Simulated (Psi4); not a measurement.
# HOF (hypofluorous acid) at TPSS/aug-cc-pVTZ

Aim: the vertical singlet–triplet gap of HOF (hypofluorous acid) at TPSS/aug-cc-pVTZ, from 2 runs. 

The calculation is run with Psi4 1.11.

**Experimental background.**

NIST CCCBDB; in doubt, as an older value, an estimate or one at odds with other calculations quotes, for the gas: dipole moment 2.23 D.

How close the calculation comes is told below.

## Step 1: The molecule

HOF: 3 atoms, total charge 0, spin state singlet. SMILES: `OF`. The shape is that of a PBE0-D4/def2-TZVP optimisation.

Bond lengths: O1–F2 1.406 Å, O1–H3 0.969 Å. Angles: F2–O1–H3 99.1°.

## Step 2: Energy and forces at TPSS/aug-cc-pVTZ

File fho.py:

```python
import psi4

psi4.set_memory('2200 MB')
psi4.set_num_threads(1)
psi4.set_output_file('output.dat', False)

mol = psi4.geometry("""
0 1
O      0.81369717    -0.39748499     0.40880445
F     -0.41934912     1.91735392    -0.02074919
H     -0.39436694    -1.51986893    -0.38805526
units au
symmetry c1
no_reorient
no_com
""")

options = {'basis': 'aug-cc-pVTZ', 'puream': True, 'e_convergence': 1e-09, 'd_convergence': 1e-08, 'scf_type': 'pk', 'dft_radial_points': 99, 'dft_spherical_points': 590}
psi4.set_options(options)

energy_value, wavefunction = psi4.gradient('tpss', return_wfn=True)
print('gradient / Eh bohr^-1')
print(energy_value.np.round(6))
print(f'energy = {wavefunction.energy():.10f} Eh')
for k, v in sorted(psi4.core.scalar_variables().items()):
    print(f'{k:45s} {v:18.10f}')
```

The run is started by

```
python fho.py
```

output.dat (excerpt; [...] marks lines left out):

```text
[...]
  Running in c1 symmetry.
[...]
  Nuclear repulsion =   34.062701197293578
[...]
  Multiplicity = 1
[...]
  Nalpha       = 9
  Nbeta        = 9
[...]
    Number of basis functions: 115
[...]
   @RKS iter   1:  -175.54955560193449   -2.47577e-01   4.29087e-03 DIIS/ADIIS
[...]
   @RKS iter  10:  -175.62970010316167   -1.81899e-12   3.67574e-09 DIIS
[...]
    Orbital Energies [Eh]
    ---------------------
    Doubly Occupied:
       1A    -24.457987     2A    -18.995960     3A     -1.187595
       4A     -0.915252     5A     -0.533839     6A     -0.458525
       7A     -0.423073     8A     -0.336014     9A     -0.269792
[...]
  @RKS Final Energy:  -175.62970010316167
   => Energetics <=
    Nuclear Repulsion Energy =             34.0627011972935776
    One-Electron Energy =                -311.0089224916949888
    Two-Electron Energy =                 120.6525715124970048
    DFT Exchange-Correlation Energy =     -19.3360503212572183
    Empirical Dispersion Energy =           0.0000000000000000
    VV10 Nonlocal Energy =                  0.0000000000000000
    Total Energy =                       -175.6297001031616674
[...]
 Multipole Moments:
 ------------------------------------------------------------------------------------
     Multipole            Electronic (a.u.)      Nuclear  (a.u.)        Total (a.u.)
 ------------------------------------------------------------------------------------
 L = 1.  Multiply by 2.5417464519 to convert [e a0] to [Debye]
 Dipole X            :         -2.6660503            2.3410683           -0.3249820
 Dipole Y            :        -13.1554162           12.5564364           -0.5989798
 Dipole Z            :         -2.9429457            2.6956376           -0.2473081
 Magnitude           :                                                    0.7249492
[...]
  -Total Gradient:
     Atom            X                  Y                   Z
    ------   -----------------  -----------------  -----------------
       1       -0.018173036866     0.018776681550    -0.008032226206
       2        0.012711592491    -0.024221721618     0.004388624517
       3        0.005463530351     0.005446064083     0.003644876264
[...]
```

The script printed:

```text
gradient / Eh bohr^-1
[[-0.018173  0.018777 -0.008032]
 [ 0.012712 -0.024222  0.004389]
 [ 0.005464  0.005446  0.003645]]
energy = -175.6297001032 Eh
CURRENT ENERGY                                   -175.6297001032
CURRENT REFERENCE ENERGY                         -175.6297001032
DD SOLVATION ENERGY                                 0.0000000000
DFT FUNCTIONAL TOTAL ENERGY                      -175.6297001032
DFT TOTAL ENERGY                                 -175.6297001032
DFT VV10 ENERGY                                     0.0000000000
DFT XC ENERGY                                     -19.3360503213
GRID ELECTRONS ALPHA                                9.0000000173
GRID ELECTRONS BETA                                 9.0000000173
GRID ELECTRONS TOTAL                               18.0000000346
NUCLEAR REPULSION ENERGY                           34.0627011973
ONE-ELECTRON ENERGY                              -311.0089224917
PCM POLARIZATION ENERGY                             0.0000000000
PE ENERGY                                           0.0000000000
SCF ITERATION ENERGY                             -175.6297001032
SCF ITERATIONS                                     10.0000000000
SCF TOTAL ENERGY                                 -175.6297001032
TWO-ELECTRON ENERGY                               120.6525715125
XC GRID RADIAL POINTS                              99.0000000000
XC GRID SPHERICAL POINTS                          590.0000000000
XC GRID TOTAL POINTS                           171955.0000000000
```

Wall time 30 s (1 thread of Intel Xeon Platinum 8488C (Sapphire Rapids), shared host); peak memory 0.79 GiB.

## Step 3: The triplet

File job.inp:

```
memory 2200 mb

molecule {
  0 3
  O
  F 1 1.406397
  H 1 0.969153 2 99.05738
  symmetry c1
}

set globals {
  reference uks
  puream true
  e_convergence 1e-09
  d_convergence 1e-08
  scf_type pk
  dft_radial_points 99
  dft_spherical_points 590
  maxiter 100
}

e_tot, wfn = gradient("tpss/aug-cc-pVTZ", return_wfn=True)
oeprop(wfn, "MAYER_INDICES", "QUADRUPOLE", "DIPOLE")
print_variables()
```

The run is started by

```
psi4 -n 1 job.inp job.out
```

job.out (excerpt; [...] marks lines left out):

```text
[...]
  Running in c1 symmetry.
[...]
  Nuclear repulsion =   34.062705558208670
[...]
  Multiplicity = 3
[...]
  Nalpha       = 10
  Nbeta        = 8
[...]
    Number of basis functions: 115
[...]
   @UKS iter   1:  -175.39729279530363   -9.53136e-02   4.57266e-03 ADIIS/DIIS
[...]
   @UKS iter  13:  -175.49506283227421   -4.26326e-13   3.75766e-09 DIIS
[...]
   @S^2 Observed:                2.005953663E+00
[...]
  @UKS Final Energy:  -175.49506283227421
   => Energetics <=
    Nuclear Repulsion Energy =             34.0627055582086697
    One-Electron Energy =                -310.9289285887310825
    Two-Electron Energy =                 120.7494695574545744
    DFT Exchange-Correlation Energy =     -19.3783093592063942
    Empirical Dispersion Energy =           0.0000000000000000
    VV10 Nonlocal Energy =                  0.0000000000000000
    Total Energy =                       -175.4950628322742148
[...]
  -Total Gradient:
     Atom            X                  Y                   Z
    ------   -----------------  -----------------  -----------------
       1       -0.006395207398    -0.278300529266     0.000000000000
       2       -0.005483448247     0.288256054046     0.000000000000
       3        0.011881038548    -0.009955257924    -0.000000000000
[...]
 Multipole Moments:
 ------------------------------------------------------------------------------------
     Multipole            Electronic (a.u.)      Nuclear  (a.u.)        Total (a.u.)
 ------------------------------------------------------------------------------------
 L = 1.  Multiply by 2.5417464519 to convert [e a0] to [Debye]
 Dipole X            :          0.2772117           -0.8972517           -0.6200400
 Dipole Y            :         -1.0535425            1.4689612            0.4154187
 Dipole Z            :         -0.0000000            0.0000000           -0.0000000
 Magnitude           :                                                    0.7463393
 L = 2.  Multiply by 1.3450342976 to convert [e a0^2] to [Debye ang]
 Quadrupole XX       :        -10.1184774            3.1340284           -6.9844490
 Quadrupole XY       :          1.8603514           -2.9690532           -1.1087019
[...]
```

Run time: 52 s. Hardware: 1 thread of Intel Xeon Platinum 8488C (Sapphire Rapids), shared host; peak memory 0.79 GiB.

## Step 4: Results

Level: TPSS/aug-cc-pVTZ.

| quantity | value |
| --- | --- |
| singlet: total energy | -175.62970 Eh |
| singlet: dipole moment | 1.84 D |
| singlet: HOMO energy | -7.34 eV |
| singlet: LUMO energy | -2.59 eV |
| singlet: HOMO–LUMO gap | 4.76 eV |
| singlet: largest force on an atom | 1.425 eV/Å |
| triplet: total energy | -175.49506 Eh |
| triplet: dipole moment | 1.90 D |
| triplet: HOMO energy (highest over α and β) | -3.59 eV |
| triplet: ⟨S²⟩ | 2.006 |
| triplet: largest force on an atom | 14.825 eV/Å |
| vertical energy of the triplet above the singlet | 3.664 eV |

**Reading.** At this shape the triplet lies 3.66 eV (84 kcal/mol) above the singlet. The largest force (singlet) is 1.42 eV/Å: the shape isn't a stationary point for this species at this level. At TPSS/aug-cc-pVTZ: The measured dipole moment is 2.23 D (NIST CCCBDB; in doubt, as an older value, an estimate or one at odds with other calculations); the computed value is 0.39 D (17 %) too low.
